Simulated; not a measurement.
Task: CdIn2Te4 in space group I-4 (No. 82; Cd on 2a, In on 2b, In on 2c, Te on 8g) is relaxed with PBE in a plane-wave PAW code. What lattice parameters of the conventional cell result?

Result: a = 6.408 Å, c = 12.700 Å.

Task: Give the free coordinates with the occupied sites.

Result: In one choice of origin and axes:

```tsv
atom	site	symmetry	x	y	z
Cd	2a	-4..	0.0000	0.0000	0.0000
In	2b	-4..	0.0000	0.0000	0.5000
In	2c	-4..	0.0000	0.5000	0.2500
Te	8g	1	0.2741	0.2300	0.1367
```

Task: Is it a metal or does it have a gap at this level?

Result: A gap of 0.84 eV, direct.

Measured, for comparison: gap (eV) 1.26 [temperature not stated; as given in Sangtae Kim, Miso Lee, Changho Hong et al., Scientific Data (2020), doi:10.1038/s41597-020-00723-8] against 0.84 (no spin–orbit coupling). The calculation is for a static lattice.

The workflow started from an entry of the Crystallography Open Database (COD). Its standing as an ambient phase is unchecked. The PBE relaxation kept the symmetry of its start; whether a distortion lowers the energy is not shown. Spin–orbit coupling is left out wherever it is not named.

Potentials: the later of the program's two PAW sets.
